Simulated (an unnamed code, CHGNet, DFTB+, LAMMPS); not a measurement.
## 2H MoS₂, c axis length

Reference value: 12.294 Å (measured, 300 K, not corrected to a static lattice; as tabulated in arXiv:1605.07067).

```csv
level (code),value (Å),difference (%)
REBO MoS.rebomos (LAMMPS),12.173,-0.98
DFTB cp2k-nonscc (DFTB+),13.254,+7.81
CHGNet-r²SCAN,13.075,+6.35
PBE (unnamed code),14.797,+20
rVV10 (unnamed code),12.422,+1.04
r²SCAN-D4 (unnamed code),12.486,+1.56
PBE0-D4 (unnamed code),12.132,-1.32
```

The reference is not for a static lattice or low temperature, so close values are not ranked against it. Off by more than 1.75 %, or 2.45 % on the side where a correction would as a rule narrow the miss (bounds picked here): PBE (+20 %), DFTB cp2k-nonscc (+7.81 %), CHGNet-r²SCAN (+6.35 %).

The reference isn't brought to a static lattice, while the calculations are for one, so the differences are not the levels' errors alone. The crystal itself was run without spin with PBE, rVV10, r²SCAN-D4; a magnetic state was not tried in these runs. DFTB cp2k-nonscc: this tight-binding set is not self-consistent in the charges and was run without a dispersion term. PBE: for a layered or molecular solid the relaxed cell lies over 5 % above the published volume, where the minimum can be shallow. PBE: the cell comes from a level without a dispersion term, which matters for the spacing of layers, chains or molecules. Cutoffs and k meshes differ between the levels. The unnamed code's density-functional and Hartree–Fock values are scalar-relativistic unless marked +SOC, with PAW data made under PBE.

Empirical potentials (REBO MoS.rebomos) are fitted to chosen data: where that held the value shown, agreement is built in, and what lay outside the fit can be far off. Machine-learned potentials (CHGNet-r²SCAN) are trained on DFT data: a solid inside that data is no test of them.

Differences are worked out from the printed values.

The unnamed code is a program for electronic structure.
